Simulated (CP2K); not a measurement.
# C3H8O (1-propanol): MP2/cc-pVDZ

Aim: the energy change on altering one bond length of C3H8O (1-propanol) at MP2/cc-pVDZ, from 2 runs. 

The calculation is run with CP2K 2026.2.

**What is known from experiment.**

The rotational constants of the Aa conformer, in which both the CCCO chain and the hydroxyl group are anti, are $A = 26401.4765 \pm 0.0025$ MHz, $B = 3802.15318 \pm 0.00036$ MHz and $C = 3549.45833 \pm 0.00049$ MHz in the ground state, from a fit of rotational spectra with Watson's A-reduced Hamiltonian in representation I$^r$ [1]. They include zero-point vibrational averaging, which typically puts such constants below those of the equilibrium structure by roughly 1 %, far more than the fitted uncertainties.

The dipole moment of the same conformer was measured through the Stark effect in a supersonic expansion, with a cavity Fourier transform microwave spectrometer; the components are $|\mu_a| = 0.3589 \pm 0.0007$ D and $|\mu_b| = 1.2820 \pm 0.0013$ D, with $\mu_c$ zero, and the total is $1.3312 \pm 0.0013$ D [1]. For the Ga conformer, with a gauche chain, a total of $1.4145 \pm 0.0017$ D is quoted from earlier Stark work [1]. The difference of 0.083 D is one between conformers, so each total needs a calculation at its own geometry.

Sources

[1] "Electric Dipole Moments from Stark Effect in Supersonic Expansion: n-Propanol, n-Butanol, and n-Butyl Cyanide" (2023, doi:10.3390/molecules28041692)

The runs below aren't set against these values.

## Step 1: The molecule

The species is C3H8O (12 atoms), meant as a singlet with charge 0. SMILES: `CCCO`. The shape is that of a PBE0-D4/def2-TZVP optimisation. This is one conformer, not always the lowest.

Bond lengths: C1–C2 1.519 Å, C2–C3 1.516 Å, C3–O4 1.412 Å, C1–H5 1.094 Å, C1–H6 1.092 Å, C1–H7 1.093 Å, C2–H8 1.097 Å, C2–H9 1.094 Å, C3–H10 1.101 Å, C3–H11 1.094 Å, O4–H12 0.961 Å. Some angles: C1–C2–C3 112.3°, C2–C3–O4 113.3°, C1–C2–H8 109.7°, C1–C2–H9 110.5°, C3–C2–H8 109.0°, C3–C2–H9 108.6°, C2–C1–H5 111.3°, C2–C1–H6 111.4°, C2–C1–H7 111.1°, C2–C3–H10 109.8°.

## Step 2: The energy at MP2/cc-pVDZ

Input file molecule.xyz:

```xyz
12

C     -0.969100     1.139200    -0.250500
C     -0.161900     0.113800     0.526800
C      0.802100    -0.651000    -0.358500
O      1.602700    -1.571400     0.351900
H     -1.556100     0.666100    -1.042600
H     -1.662800     1.676100     0.399200
H     -0.316500     1.879500    -0.721400
H     -0.839700    -0.597900     1.015100
H      0.408200     0.599300     1.325000
H      0.247500    -1.152600    -1.166000
H      1.500700     0.042600    -0.835000
H      1.022000    -2.198800     0.790000
```

Input file calc.inp:

```
&GLOBAL
  PROJECT calc
  RUN_TYPE ENERGY
  PRINT_LEVEL MEDIUM
&END GLOBAL
&FORCE_EVAL
  METHOD Quickstep
  &DFT
    BASIS_SET_FILE_NAME ./cc_pvdz.basis
    POTENTIAL_FILE_NAME POTENTIAL
    &QS
      METHOD GAPW
      EPS_DEFAULT 1.0E-10
    &END QS
    # plane-wave cutoff in Ry
    &MGRID
      CUTOFF 280
      REL_CUTOFF 50
      NGRIDS 4
    &END MGRID
    # no periodic images
    &POISSON
      PERIODIC NONE
      POISSON_SOLVER MULTIPOLE
    &END POISSON
    # SCF settings
    &SCF
      SCF_GUESS ATOMIC
      EPS_SCF 1.0E-07
      MAX_SCF 80
      ADDED_MOS 10
      &DIAGONALIZATION
        ALGORITHM STANDARD
      &END DIAGONALIZATION
      &MIXING
        METHOD DIRECT_P_MIXING
        ALPHA 0.4
      &END MIXING
    &END SCF
    # exchange and correlation
    &XC
      &XC_FUNCTIONAL NONE
      &END XC_FUNCTIONAL
      &HF
        FRACTION 1
        &SCREENING
          EPS_SCHWARZ 1.0E-10
        &END SCREENING
        &MEMORY
          MAX_MEMORY 1050
        &END MEMORY
      &END HF
      &WF_CORRELATION
        &MP2
          METHOD DIRECT_CANONICAL
        &END MP2
        MEMORY 900
      &END WF_CORRELATION
    &END XC
    &PRINT
      &MOMENTS
        PERIODIC F
        REFERENCE COM
        MAX_MOMENT 1
      &END MOMENTS
      &MO ON
        ENERGIES T
        OCCUPATION_NUMBERS T
        NDIGITS 6
        &EACH
          QS_SCF 0
        &END EACH
        ADD_LAST NUMERIC
      &END MO
      &LOWDIN ON
      &END LOWDIN
      &HIRSHFELD OFF
      &END HIRSHFELD
      &MO_MOLDEN ON
        NDIGITS 8
      &END MO_MOLDEN
    &END PRINT
  &END DFT
  &SUBSYS
    # vacuum box
    &CELL
      ABC 10.3 11.1 9.5
      PERIODIC NONE
    &END CELL
    &TOPOLOGY
      COORD_FILE_NAME molecule.xyz
      COORD_FILE_FORMAT XYZ
      &CENTER_COORDINATES
      &END CENTER_COORDINATES
    &END TOPOLOGY
    &KIND C
      BASIS_SET cc-pVDZ
      POTENTIAL ALL
      LEBEDEV_GRID 194
      RADIAL_GRID 100
    &END KIND
    &KIND O
      BASIS_SET cc-pVDZ
      POTENTIAL ALL
      LEBEDEV_GRID 194
      RADIAL_GRID 100
    &END KIND
    &KIND H
      BASIS_SET cc-pVDZ
      POTENTIAL ALL
      LEBEDEV_GRID 194
      RADIAL_GRID 100
    &END KIND
  &END SUBSYS
&END FORCE_EVAL
```

Run with:

```
$ OMP_NUM_THREADS=1 cp2k.psmp calc.inp > calc.out
```

Standard output:

```text
CP2K| version string:                                       CP2K version 2026.2
[...]
 GLOBAL| Method name                                                        CP2K
[...]
 GLOBAL| Run type                                                         ENERGY
[...]
 DFT| Spin restricted Kohn-Sham (RKS) calculation                            RKS
 DFT| Multiplicity                                                             1
[...]
 DFT| Charge                                                                   0
[...]
 QS| Method:                                                                GAPW
[...]
 QS| Density cutoff [a.u.]:                                                140.0
[...]
 QS| Relative density cutoff [a.u.]:                                        25.0
[...]
                             - Atoms:                                         12
[...]
                             - Spherical basis functions:                     96
[...]
 Number of electrons:                                                         34
[...]
     1 P_Mix/Diag. 0.40E+00    5.4     0.61585884      -194.5298609483 -1.95E+02
[...]
    17 DIIS/Diag.  0.39E-07    0.4     0.00000002      -193.1296017223 -1.99E-13
  *** SCF run converged in    17 steps ***
[...]
  Overlap energy of the core charge distribution:               0.00000562983995
  Self energy of the core charge distribution:               -171.53215175597731
  Core Hamiltonian energy:                                    -24.38913820807705
  Hartree energy:                                              61.21797253679733
  Exchange-correlation energy:                                  0.00000000000000
  Hartree-Fock Exchange energy:                               -26.71149013988966
[...]
                     Mulliken Population Analysis
 #  Atom  Element  Kind  Atomic population                           Net charge
       1     C        1          6.056693                             -0.056693
       2     C        1          6.123261                             -0.123261
       3     C        1          5.778463                              0.221537
       4     O        2          8.384808                             -0.384808
       5     H        3          0.970576                              0.029424
       6     H        3          0.965727                              0.034273
       7     H        3          0.967571                              0.032429
       8     H        3          0.985414                              0.014586
       9     H        3          0.964513                              0.035487
      10     H        3          0.990722                              0.009278
      11     H        3          0.968923                              0.031077
      12     H        3          0.843330                              0.156670
[...]
  Dipole moment [Debye]
    X= -0.1769777E+01 Y=  0.9533343E-01 Z=  0.3598801E-01  Total=      1.7727078
[...]
 ENERGY| Total FORCE_EVAL ( QS ) energy [hartree]           -193.763799438059522
[...]
```

It took 21 s on 1 thread of Arm Neoverse V1, shared host; peak memory 0.58 GiB.

## Step 3: The distorted shape at the same level

Input file job.inp:

```
&GLOBAL
 PROJECT_NAME job
 RUN_TYPE ENERGY
 PRINT_LEVEL MEDIUM
&END GLOBAL
&FORCE_EVAL
 METHOD QUICKSTEP
 &DFT
  BASIS_SET_FILE_NAME ./cc_pvdz.basis
  POTENTIAL_FILE_NAME POTENTIAL
  &QS
   METHOD GAPW
   EPS_DEFAULT 1.0E-10
  &END QS
  &MGRID
   CUTOFF 280
   REL_CUTOFF 50
   NGRIDS 4
  &END MGRID
  &POISSON
   PERIODIC NONE
   POISSON_SOLVER MULTIPOLE
  &END POISSON
  &SCF
   SCF_GUESS ATOMIC
   EPS_SCF 1.0E-07
   MAX_SCF 80
   ADDED_MOS 5
   &DIAGONALIZATION
    ALGORITHM STANDARD
   &END DIAGONALIZATION
   &MIXING
    METHOD DIRECT_P_MIXING
    ALPHA 0.4
   &END MIXING
  &END SCF
  &XC
   &XC_FUNCTIONAL NONE
   &END XC_FUNCTIONAL
   &HF
    FRACTION 1
    &SCREENING
     EPS_SCHWARZ 1.0E-10
    &END SCREENING
    &MEMORY
     MAX_MEMORY 1050
    &END MEMORY
   &END HF
   &WF_CORRELATION
    &MP2
     METHOD DIRECT_CANONICAL
    &END MP2
    MEMORY 900
   &END WF_CORRELATION
  &END XC
  &PRINT
   &MOMENTS
    PERIODIC F
    REFERENCE COM
    MAX_MOMENT 1
   &END MOMENTS
   &MO ON
    ENERGIES T
    OCCUPATION_NUMBERS T
    NDIGITS 6
    &EACH
     QS_SCF 0
    &END EACH
    ADD_LAST NUMERIC
   &END MO
   &LOWDIN ON
   &END LOWDIN
   &HIRSHFELD OFF
   &END HIRSHFELD
   &MO_MOLDEN ON
    NDIGITS 8
   &END MO_MOLDEN
  &END PRINT
 &END DFT
 &SUBSYS
  &CELL
   ABC 10.3 11.6 9.5
   PERIODIC NONE
  &END CELL
  &COORD
   C     -0.504541     1.641119    -0.600980
   C      0.302659     0.615719     0.176320
   C      1.266659    -0.149081    -0.708980
   O      2.067259    -1.069481     0.001420
   H     -1.091541     1.168019    -1.393080
   H     -1.198241     2.178019     0.048720
   H      0.148059     2.381419    -1.071880
   H     -0.375141    -0.095981     0.664620
   H      0.872759     1.101219     0.974520
   H      0.712059    -0.650681    -1.516480
   H      1.965259     0.544519    -1.185480
   H      1.022000    -2.198800     0.790000
  &END COORD
  &TOPOLOGY
   &CENTER_COORDINATES
   &END CENTER_COORDINATES
  &END TOPOLOGY
  &KIND C
   BASIS_SET cc-pVDZ
   POTENTIAL ALL
   LEBEDEV_GRID 194
   RADIAL_GRID 100
  &END KIND
  &KIND O
   BASIS_SET cc-pVDZ
   POTENTIAL ALL
   LEBEDEV_GRID 194
   RADIAL_GRID 100
  &END KIND
  &KIND H
   BASIS_SET cc-pVDZ
   POTENTIAL ALL
   LEBEDEV_GRID 194
   RADIAL_GRID 100
  &END KIND
 &END SUBSYS
&END FORCE_EVAL
```

Run with:

```
$ OMP_NUM_THREADS=1 cp2k.psmp -i job.inp > job.out 2>&1
```

Standard output:

```text
CP2K| version string:                                       CP2K version 2026.2
[...]
 GLOBAL| Method name                                                        CP2K
[...]
 GLOBAL| Run type                                                         ENERGY
[...]
 DFT| Spin restricted Kohn-Sham (RKS) calculation                            RKS
 DFT| Multiplicity                                                             1
[...]
 DFT| Charge                                                                   0
[...]
 QS| Method:                                                                GAPW
[...]
 QS| Density cutoff [a.u.]:                                                140.0
[...]
 QS| Relative density cutoff [a.u.]:                                        25.0
[...]
                             - Atoms:                                         12
[...]
                             - Spherical basis functions:                     96
[...]
 Number of electrons:                                                         34
[...]
     1 P_Mix/Diag. 0.40E+00    5.3     0.60661113      -194.0743147469 -1.94E+02
[...]
    27 DIIS/Diag.  0.16E-06    0.4     0.00000009      -192.9584939059  2.56E-13
  *** SCF run converged in    27 steps ***
[...]
  Overlap energy of the core charge distribution:               0.00000557797869
  Self energy of the core charge distribution:               -171.53215175597731
  Core Hamiltonian energy:                                    -24.94715236236750
  Hartree energy:                                              61.72960265149660
  Exchange-correlation energy:                                  0.00000000000000
  Hartree-Fock Exchange energy:                               -26.45374707900602
[...]
                     Mulliken Population Analysis
 #  Atom  Element  Kind  Atomic population                           Net charge
       1     C        1          6.061625                             -0.061625
       2     C        1          6.105075                             -0.105075
       3     C        1          5.768830                              0.231170
       4     O        2          8.429215                             -0.429215
       5     H        3          0.970418                              0.029582
       6     H        3          0.965319                              0.034681
       7     H        3          0.968919                              0.031081
       8     H        3          0.985079                              0.014921
       9     H        3          0.963851                              0.036149
      10     H        3          0.981554                              0.018446
      11     H        3          0.955575                              0.044425
      12     H        3          0.844541                              0.155459
[...]
  Dipole moment [Debye]
    X= -0.1836485E+01 Y=  0.3714063E+00 Z= -0.1602153E+00  Total=      1.8805025
[...]
 ENERGY| Total FORCE_EVAL ( QS ) energy [hartree]           -193.626920120946664
[...]
```

Run time: 26 s. Hardware: 1 thread of Arm Neoverse V1, shared host; peak memory 0.58 GiB.

## Step 4: Outcome

At MP2/cc-pVDZ:

| quantity | value |
| --- | --- |
| first shape: total energy | -193.76380 Eh |
| first shape: dipole moment (of the density that the program reports) | 1.77 D |
| first shape: HOMO energy (Hartree–Fock orbitals) | -11.69 eV |
| first shape: LUMO energy (Hartree–Fock orbitals) | 4.92 eV |
| first shape: HOMO–LUMO gap (Hartree–Fock orbitals) | 16.61 eV |
| first shape: correlation energy | -634.2 mEh |
| distorted shape: total energy | -193.62692 Eh |
| distorted shape: dipole moment (of the density that the program reports) | 1.88 D |
| distorted shape: HOMO energy (Hartree–Fock orbitals) | -11.18 eV |
| distorted shape: LUMO energy (Hartree–Fock orbitals) | 0.83 eV |
| distorted shape: HOMO–LUMO gap (Hartree–Fock orbitals) | 12.01 eV |
| distorted shape: correlation energy | -668.4 mEh |
| energy change with the O4–H12 bond stretched from 0.961 to 1.729 Å | 3.725 eV |

With the O4–H12 bond stretched from 0.961 to 1.729 Å the energy rises by 3.72 eV (86 kcal/mol). The first shape isn't relaxed at this level, so the change isn't measured from a minimum. A restricted reference can't describe the breaking bond well at this length.
